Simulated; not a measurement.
Chalcopyrite AgAlS₂ was calculated with r²SCAN+rVV10 (PAW).

Numerical settings: plane-wave cutoff 560 eV, 8×8×8 k mesh, Fermi–Dirac smearing 0.01 eV, no spin polarisation, scalar-relativistic PAW data made under PBE.

Cell (relaxed at this level):

```xyz
8
Lattice="-2.8557 2.8557 5.1417 2.8557 -2.8557 5.1417 2.8557 2.8557 -5.1417" Properties=species:S:1:pos:R:3 pbc="T T T"
Al     0.0000     0.0000     5.1417
Al     2.8557     0.0000     2.5708
Ag     0.0000     0.0000     0.0000
Ag     0.0000     2.8557     2.5708
S      1.1769     1.4278     6.4271
S      1.4278    -1.1769     3.8563
S      1.6788     1.4278     1.2854
S      1.4278     4.0326    -1.2854
```

Q: Predict the bulk modulus, band gap and pressure derivative B′ of the bulk modulus.

A: 
- bulk modulus: 73.3 GPa
- band gap: 2.50 eV
- pressure derivative B′ of the bulk modulus: 4.6

Measured, for comparison: band gap 3.6 eV (temperature not stated, not corrected to a static lattice, direct or pseudo-direct at Γ; as tabulated in Ghosh et al. (2024), arXiv:2401.16805).

Note: the bulk modulus comes from volumes at which shape and atoms were relaxed.

Spin–orbit coupling is not included.

Static lattice: no zero-point or thermal effects.

Computing time: about 50 core-minutes (a rough figure).
